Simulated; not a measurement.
With r²SCAN (plane waves, PAW), GeO2 in the rutile structure (P4_2/mnm) relaxes to a = 4.412 Å, c = 2.871 Å. Ge has 6 nearest neighbours from 1.88 Å (octahedral); O has 3 nearest neighbours from 1.88 Å (trigonal planar). Its formation energy from the elements is -1.78 eV/atom, with no fitted shifts.

It is gapped at this level: 2.49 eV (direct). The valence maximum lies at Γ and the conduction minimum at Γ.

Measured, for comparison: gap (eV) 4.68 [direct (forbidden), UV absorption; temperature not stated; as given in Kelsey A. Mengle, Sieun Chae, Emmanouil Kioupakis, Journal of Applied Physics (2019), arXiv:1905.10301] against 2.49 (no spin–orbit coupling); a (Å) 4.397 [temperature not stated; as given in Shoichiro Saito, Tomoya Ono, Japanese Journal of Applied Physics (2011), arXiv:1008.4998] against 4.412; c (Å) 2.862 [room temperature; as given in Zenji Hiroi, Progress in Solid State Chemistry (2015), arXiv:1503.02262] against 2.871. The calculation is for a static lattice.

The cell was relaxed with r²SCAN under the symmetry of its start. The references are the lowest solids computed at this level, not always the standard phases (solids in place of the gases). Spin–orbit coupling is left out wherever it is not named.

Potentials: the earlier of the program's two PAW sets. The files were generated under PBE; for other functionals the program regenerates the frozen cores, and for LDA and PBEsol the local potential too.
